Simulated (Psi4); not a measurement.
**wB97X/6-311G(d,p) run of C2H2F2 (vinylidene fluoride)**

Aim: energy and gradient of C2H2F2 (vinylidene fluoride). 

Program for the calculation: Psi4 1.11.

2 further runs of the same task are left out: 2 set aside as unsound or not needed.

**What was measured.**

From NIST CCCBDB, for the gas: dipole moment 1.38 D.

The runs below are set against these values where they give the same quantity.

## (1) The system as given

C2H2F2: 6 atoms, total charge 0, spin state singlet. As SMILES, `C=C(F)F`. The coordinates come from a PBE0-D4/def2-TZVP relaxation.

Bond lengths: C1–C2 1.315 Å, C2–F3 1.313 Å, C2–F4 1.313 Å, C1–H5 1.079 Å, C1–H6 1.079 Å. Angles: C1–C2–F3 125.2°, C1–C2–F4 125.2°, F3–C2–F4 109.6°, C2–C1–H5 119.7°, C2–C1–H6 119.7°, H5–C1–H6 120.6°.

## (2) Energy and forces at wB97X/6-311G(d,p)

The input, job.in:

```
memory 1.6 GB

molecule system {
  0 1
  C     -0.21901926     0.89006100    -1.02876690
  C      0.19842124    -0.74568593     0.79387394
  F     -0.85963641    -0.68710442     3.03792372
  F      1.73703625    -2.68737952     0.64817606
  H      0.74493004     0.68143524    -2.81266836
  H     -1.52236337     2.42792012    -0.72603278
  units au
  symmetry c1
}

set {
  basis 6-311G**
  puream true
  e_convergence 1e-09
  d_convergence 1e-08
  scf_type pk
  dft_radial_points 99
  dft_spherical_points 590
}

e, wfn = gradient("wb97x", return_wfn=True)
oeprop(wfn, "QUADRUPOLE", "MAYER_INDICES", "MULLIKEN_CHARGES", title="WB97X")
```

On the command line:

```console
psi4 job.in job.out -n 1
```

job.out:

```text
[...]
  Running in c1 symmetry.
[...]
  Nuclear repulsion =  118.253191779495239
[...]
  Multiplicity = 1
[...]
  Nalpha       = 16
  Nbeta        = 16
[...]
    Number of basis functions: 84
[...]
   @RKS iter   1:  -276.93708261543787   -3.69939e-01   6.84322e-03 ADIIS/DIIS
[...]
   @RKS iter  11:  -277.07822131307438   -3.52429e-12   3.47903e-09 DIIS
[...]
    Orbital Energies [Eh]
    ---------------------
    Doubly Occupied:
       1A    -24.775188     2A    -24.775169     3A    -10.433654
       4A    -10.261786     5A     -1.427080     6A     -1.361648
       7A     -0.920127     8A     -0.767618     9A     -0.702761
      10A     -0.649056    11A     -0.644798    12A     -0.564052
      13A     -0.560741    14A     -0.547826    15A     -0.524052
      16A     -0.371446
[...]
  @RKS Final Energy:  -277.07822131307438
   => Energetics <=
    Nuclear Repulsion Energy =            118.2531917794952392
    One-Electron Energy =                -616.5028257947489010
    Two-Electron Energy =                 244.4399646236998365
    DFT Exchange-Correlation Energy =     -23.2685519215205687
    Empirical Dispersion Energy =           0.0000000000000000
    VV10 Nonlocal Energy =                  0.0000000000000000
    Total Energy =                       -277.0782213130743799
[...]
  -Total Gradient:
     Atom            X                  Y                   Z
    ------   -----------------  -----------------  -----------------
       1       -0.000023392910     0.000150007452    -0.000187497381
       2        0.001049939943    -0.004116405531     0.004584984885
       3        0.002792751846    -0.000468625083    -0.005395369639
       4       -0.003857198134     0.004648793736     0.000731923104
       5       -0.000372911253     0.000195098023     0.000494246808
       6        0.000408196921    -0.000398367309    -0.000240067387
[...]
 Multipole Moments:
 ------------------------------------------------------------------------------------
     Multipole            Electronic (a.u.)      Nuclear  (a.u.)        Total (a.u.)
 ------------------------------------------------------------------------------------
 L = 1.  Multiply by 2.5417464519 to convert [e a0] to [Debye]
 Dipole X            :          0.7468595           -0.8221528           -0.0752933
 Dipole Y            :         -2.9263550            3.2212958            0.2949408
 Dipole Z            :          3.2607453           -3.5894198           -0.3286745
 Magnitude           :                                                    0.4479800
 L = 2.  Multiply by 1.3450342976 to convert [e a0^2] to [Debye ang]
 Quadrupole XX       :        -52.1452309           35.6947881          -16.4504428
 Quadrupole XY       :         35.9773446          -36.2552577           -0.2779132
[...]
  Mulliken Charges: (a.u.)
   Center  Symbol    Alpha    Beta     Spin     Total
       1     C     3.17514  3.17514  0.00000 -0.35029
       2     C     2.80868  2.80868  0.00000  0.38263
       3     F     4.58186  4.58186  0.00000 -0.16373
       4     F     4.58186  4.58186  0.00000 -0.16373
       5     H     0.42622  0.42622  0.00000  0.14755
       6     H     0.42622  0.42622  0.00000  0.14756
   Total alpha = 16.00000, Total beta = 16.00000, Total charge =  0.00000
  Mayer Bond Indices:
[...]
```

Run time: 11 s. Hardware: 1 thread of AMD EPYC 9R45 (Zen 5), shared host; peak memory 1 GiB.

## (3) Results

Level: wB97X/6-311G**.

```
                quantity          value
            total energy  -277.07822 Eh
           dipole moment         1.14 D
             HOMO energy      -10.11 eV
             LUMO energy        3.05 eV
           HOMO–LUMO gap       13.16 eV
largest force on an atom     0.321 eV/Å
```

The largest force is 0.32 eV/Å: the shape isn't a stationary point for this species at this level. The measured dipole moment is 1.38 D (NIST CCCBDB); the computed value is 0.24 D (17 %) too low.
